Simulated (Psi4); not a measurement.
# revPBE/def2-TZVP run of C2H3N (acetonitrile)

What is the vertical ionisation energy of C2H3N (acetonitrile) at revPBE/def2-TZVP? 

The results are computed with Psi4 1.11.

2 further runs of the same task are left out: 2 set aside as unsound or not needed.

**What was measured.**

From NIST CCCBDB, for the gas: dipole moment 3.92 D.

The results are compared with them further down.

## 1. The molecule

C2H3N: 6 atoms, total charge 0, spin state singlet. SMILES: `CC#N`. The coordinates come from a PBE0-D4/def2-TZVP relaxation.

Bond lengths: C1–C2 1.449 Å, C2–N3 1.149 Å, C1–H4 1.091 Å, C1–H5 1.091 Å, C1–H6 1.091 Å. Angles: C1–C2–N3 180.0°, C2–C1–H4 110.1°, C2–C1–H5 110.1°, C2–C1–H6 110.1°, H4–C1–H5 108.8°, H4–C1–H6 108.8°, H5–C1–H6 108.8°.

## 2. Energy and forces at revPBE/def2-TZVP

The input, input.in:

```
memory 2200 mb

molecule geom {
  C     -0.280940     0.335300    -0.214270
  C      0.554920    -0.662210     0.423280
  N      1.217610    -1.453160     0.928690
  H      0.116120     0.582760    -1.199830
  H     -1.297020    -0.044950    -0.329220
  H     -0.310690     1.242250     0.391350
  symmetry c1
  no_reorient
  no_com
}

set basis def2-TZVP
set reference rks
set puream true
set e_convergence 1e-09
set d_convergence 1e-08
set scf_type pk
set dft_radial_points 99
set dft_spherical_points 590

e_tot, wfn = gradient('revpbe', return_wfn=True)
oeprop(wfn, 'QUADRUPOLE', 'LOWDIN_CHARGES', 'WIBERG_LOWDIN_INDICES', title='REVPBE')
```

On the command line:

```
$ psi4 input.in input.out -n 1
```

input.out:

```text
[...]
  Running in c1 symmetry.
[...]
  Nuclear repulsion =   58.755196754850189
[...]
  Multiplicity = 1
[...]
  Nalpha       = 11
  Nbeta        = 11
[...]
    Number of basis functions: 111
[...]
   @RKS iter   1:  -132.42081440457775   -2.73565e-01   7.73640e-03 DIIS/ADIIS
[...]
   @RKS iter  11:  -132.76981849659671   -1.67688e-12   2.35585e-09 DIIS
[...]
    Orbital Energies [Eh]
    ---------------------
    Doubly Occupied:
       1A    -13.986234     2A     -9.945060     3A     -9.928432
       4A     -0.828861     5A     -0.712785     6A     -0.468865
       7A     -0.421678     8A     -0.421677     9A     -0.309621
      10A     -0.295353    11A     -0.295351
[...]
  @RKS Final Energy:  -132.76981849659671
   => Energetics <=
    Nuclear Repulsion Energy =             58.7551967548501892
    One-Electron Energy =                -294.2415017211018835
    Two-Electron Energy =                 121.5130211936523636
    DFT Exchange-Correlation Energy =     -18.7965347239973823
    Empirical Dispersion Energy =           0.0000000000000000
    VV10 Nonlocal Energy =                  0.0000000000000000
    Total Energy =                       -132.7698184965967130
[...]
  -Total Gradient:
     Atom            X                  Y                   Z
    ------   -----------------  -----------------  -----------------
       1        0.000553184734    -0.000656888670     0.000423764126
       2        0.016808237864    -0.020061741128     0.012819066854
       3       -0.021696738140     0.025893315767    -0.016548850334
       4       -0.001543167899    -0.001674297395     0.005102755189
       5        0.005344931995     0.001384617674     0.000859549048
       6        0.000533917904    -0.004885496827    -0.002656003860
[...]
 Multipole Moments:
 ------------------------------------------------------------------------------------
     Multipole            Electronic (a.u.)      Nuclear  (a.u.)        Total (a.u.)
 ------------------------------------------------------------------------------------
 L = 1.  Multiply by 2.5417464519 to convert [e a0] to [Debye]
 Dipole X            :        -17.2803495           16.3944324           -0.8859172
 Dipole Y            :         20.6226147          -19.5653172            1.0572975
 Dipole Z            :        -13.1803805           12.5046768           -0.6757037
 Magnitude           :                                                    1.5360022
 L = 2.  Multiply by 1.3450342976 to convert [e a0^2] to [Debye ang]
 Quadrupole XX       :        -66.9188158           51.7499886          -15.1688272
 Quadrupole XY       :         57.5613505          -55.0504465            2.5109040
[...]
```

It took 35 s on 1 thread of Intel Xeon Platinum 8259CL at 2.50GHz (Skylake/Cascade Lake), shared host; peak memory 0.83 GiB.

## 3. The doublet cation: a single-point energy at U-revPBE/def2-TZVP

The input, job.json:

```json
{
  "schema_name": "qcschema_input",
  "schema_version": 1,
  "molecule": {
    "schema_name": "qcschema_molecule",
    "schema_version": 2,
    "symbols": ["C", "C", "N", "H", "H", "H"],
    "geometry": [-0.53089966, 0.63362517, -0.40491162, 1.04864682, -1.25139554, 0.79988327, 2.30094943, -2.74607442, 1.75496975, 0.219435, 1.1012568, -2.2673501, -2.45101258, -0.08494319, -0.62213563, -0.58711901, 2.34751228, 0.73954432],
    "molecular_charge": 1,
    "molecular_multiplicity": 2,
    "fix_symmetry": "c1",
    "fix_com": true,
    "fix_orientation": true
  },
  "driver": "energy",
  "model": {
    "method": "revpbe",
    "basis": "def2-TZVP"
  },
  "keywords": {
    "reference": "uks",
    "puream": true,
    "e_convergence": 1e-09,
    "d_convergence": 1e-08,
    "scf_type": "pk",
    "dft_radial_points": 99,
    "dft_spherical_points": 590,
    "maxiter": 100
  }
}
```

On the command line:

```
$ psi4 --qcschema job.json -n 1 --memory 2200MB
```

stdout:

```text
[...]
  Running in c1 symmetry.
[...]
  Nuclear repulsion =   58.755196711164928
[...]
  Multiplicity = 2
[...]
  Nalpha       = 11
  Nbeta        = 10
[...]
    Number of basis functions: 111
[...]
   @UKS iter   1:  -132.13885573991249    8.39338e-03   5.85464e-03 ADIIS/DIIS
[...]
   @UKS iter  24:  -132.32674937034272   -4.54747e-13   7.82607e-09 DIIS
[...]
   @S^2 Observed:                7.520794672E-01
[...]
    Orbital Energies [Eh]
    ---------------------
    Alpha Occupied:
       1A    -14.354249     2A    -10.289375     3A    -10.219406
       4A     -1.200061     5A     -0.997721     6A     -0.754096
       7A     -0.715763     8A     -0.692178     9A     -0.642815
      10A     -0.631786    11A     -0.610789
    Alpha Virtual:
      12A     -0.332049    13A     -0.304298    14A     -0.209007
      15A     -0.139797    16A     -0.133506    17A     -0.125436
      18A     -0.107099    19A     -0.043441    20A     -0.038235
      21A      0.011443    22A      0.018145    23A      0.019337
      24A      0.094584    25A      0.160936    26A      0.165999
[...]
  @UKS Final Energy:  -132.32674937034272
   => Energetics <=
    Nuclear Repulsion Energy =             58.7551967111649276
    One-Electron Energy =                -287.3577057760016942
    Two-Electron Energy =                 114.7416624165121561
    DFT Exchange-Correlation Energy =     -18.4659027220181180
    Empirical Dispersion Energy =           0.0000000000000000
    VV10 Nonlocal Energy =                  0.0000000000000000
    Total Energy =                       -132.3267493703427249
[...]
 Multipole Moments:
 ------------------------------------------------------------------------------------
     Multipole            Electronic (a.u.)      Nuclear  (a.u.)        Total (a.u.)
 ------------------------------------------------------------------------------------
 L = 1.  Multiply by 2.5417464519 to convert [e a0] to [Debye]
 Dipole X            :        -16.4043517           16.3944324           -0.0099193
 Dipole Y            :         19.5233874          -19.5653173           -0.0419299
 Dipole Z            :        -12.5510335           12.5046767           -0.0463567
 Magnitude           :                                                    0.0632887
[...]
```

The result, in JSON:

```text
{
 "driver": "energy",
 "model": {
  "method": "revpbe",
  "basis": "def2-TZVP"
 },
 "success": true,
 "return_result": -132.32674937034272,
 "properties": {
  "calcinfo_nbasis": 111,
  "calcinfo_nmo": 111,
  "calcinfo_nalpha": 11,
  "calcinfo_nbeta": 10,
  "calcinfo_natom": 6,
  "nuclear_repulsion_energy": 58.75519671116493,
  "return_energy": -132.32674937034272,
  "scf_one_electron_energy": -287.3577057760017,
  "scf_two_electron_energy": 114.74166241651216,
  "scf_xc_energy": -18.465902722018118,
  "scf_dipole_moment": [-0.009919298838546808, -0.041929881209711084, -0.04635674555073521],
  "scf_total_energy": -132.32674937034272,
  "scf_iterations": 24
 }
}
```

Run time: 68 s. Hardware: 1 thread of Intel Xeon Platinum 8259CL at 2.50GHz (Skylake/Cascade Lake), shared host; peak memory 0.83 GiB.

## 4. Results

Level: revPBE/def2-TZVP.

| quantity | value |
| --- | --- |
| singlet C2H3N: total energy | -132.76982 Eh |
| singlet C2H3N: dipole moment | 3.90 D |
| singlet C2H3N: HOMO energy | -8.04 eV |
| singlet C2H3N: LUMO energy | -0.11 eV |
| singlet C2H3N: HOMO–LUMO gap | 7.93 eV |
| singlet C2H3N: largest force on an atom | 1.934 eV/Å |
| doublet cation: total energy | -132.32675 Eh |
| doublet cation: HOMO energy (highest over α and β) | -16.36 eV |
| doublet cation: LUMO energy (lowest over α and β) | -15.99 eV |
| doublet cation: ⟨S²⟩ | 0.752 |
| vertical ionisation energy (to the doublet cation) | 12.057 eV |

What this shows: The vertical ionisation energy comes to 12.06 eV (278 kcal/mol). The largest force (singlet C2H3N) is 1.93 eV/Å: the shape isn't a stationary point for this species at this level. The negative HOMO energy of the first species, 8.04 eV, lies 4.02 eV below that difference. At revPBE/def2-TZVP: The measured dipole moment is 3.92 D (NIST CCCBDB); the computed value is 0.02 D (0.4 %) too low.
